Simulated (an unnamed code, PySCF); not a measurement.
Where PBE misses the cohesive energy: 16 values for a set of halides

PBE (unnamed code, PySCF) was set against 16 reference values (rock-salt AgCl, fluorite BaF2, fluorite CaF2, fluorite CdF2, CsCl-type CsCl, zinc-blende CuCl, rock-salt KCl, rock-salt KF, rock-salt LiCl, rock-salt LiF, rutile MgF2, rock-salt NaCl, rock-salt NaF, rock-salt RbCl, fluorite SrCl2, rutile ZnF2), measured values corrected to a static lattice. Its mean error is -0.20 eV/atom and its mean absolute error 0.20 eV/atom (median 0.22 eV/atom); 7 of 16 lie within 0.2 eV/atom, and the value is too low in 16 of 16 cases.

All rows, largest deviation first (by eV/atom; values in eV/atom; a dash: no usable value at that level):

| solid | reference | PBE | PBE error (eV/atom) | in % | HSE06 | PBE0 | r²SCAN |
|---|---|---|---|---|---|---|---|
| rock-salt AgCl | 2.78 | 2.43 | -0.35 | -13 | 2.44 | 2.44 | 2.73 |
| CsCl-type CsCl | 3.33† | 3.03 | -0.30 | -9 | 3.05 | 3.06 | 3.24 |
| fluorite SrCl2 | 4.28† | 4.03 | -0.25 | -6 | 4.07 | 4.08 | 4.32 |
| rock-salt KCl | 3.37 | 3.13 | -0.24 | -7 | 3.16 | 3.16 | 3.31 |
| rock-salt RbCl | 3.32 | 3.09 | -0.23 | -7 | 3.10 | 3.10 | – |
| rock-salt NaCl | 3.34 | 3.11 | -0.23 | -7 | 3.12 | 3.12 | 3.28 |
| rutile ZnF2 | 3.66† | 3.44 | -0.22 | -6 | 3.41 | – | 3.67 |
| rock-salt LiCl | 3.59 | 3.37 | -0.22 | -6 | 3.38 | 3.37 | 3.51 |
| zinc-blende CuCl | 3.1† | 2.88 | -0.22 | -7 | 2.85 | 2.85 | – |
| fluorite CdF2 | 3.37† | 3.20 | -0.17 | -5 | 3.13 | 3.13 | 3.44 |
| rutile MgF2 | 4.96† | 4.79 | -0.17 | -3 | 4.72 | – | 4.99 |
| rock-salt NaF | 3.97 | 3.82 | -0.15 | -4 | 3.73 | 3.73 | 3.93 |
| rock-salt LiF | 4.46 | 4.32 | -0.14 | -3 | 4.23 | 4.23 | 4.40 |
| rock-salt KF | 3.85 | 3.73 | -0.12 | -3 | 3.60 | 3.60 | 3.79 |
| fluorite CaF2 | 5.43† | 5.33 | -0.10 | -2 | 5.20 | 5.21 | 5.53 |
| fluorite BaF2 | 5.36† | 5.29 | -0.07 | -1 | 5.15 | 5.16 | 5.45 |

All these references are brought to a static lattice.

Spin–orbit coupling is left out, also for the solids with elements from indium on (fluorite BaF2, CsCl-type CsCl); its size isn't shown.

† marks references with one source in our tables, § those from which a value of another source on file, of any temperature and not printed here, differs by over 15 %; either can be at fault.

Differences are worked out from unrounded values.

Programs: unnamed code, PySCF.

The unnamed code's runs of these crystals have no spin polarisation.

Free atoms are spin-polarised, in the lowest state found; at levels without +SOC their spin–orbit coupling is left out. The solid named is at each level's own relaxed cell; a reference phase can be a single point on another level's cell. The unnamed code's density-functional and Hartree–Fock values are scalar-relativistic unless marked +SOC, with PAW data made under PBE.

Not in this set, of the halides with a reference value in our tables and a result at some level: 10 for the spin–orbit terms of free Br, In, Sn, Te, I and atoms past barium, a cut that leaves lighter open-shell atoms' terms in the errors; 2 for sources at odds. These can be a level's best or worst cases. At least 7 more with a reference value are held back for tests. Layered and molecular crystals are counted apart.

References as tabulated in Mejia-Rodriguez and Trickey (2018), arXiv:1807.09216; Doll and Stoll (1997), arXiv:cond-mat/9707218; Doll and Stoll (1998), arXiv:cond-mat/9801031. Worked out here from the CRC Handbook's enthalpies at 298 K, with a Debye model for the thermal and zero-point parts: AgCl, CsCl, SrCl2, ZnF2, CuCl, CdF2, MgF2, CaF2, BaF2.
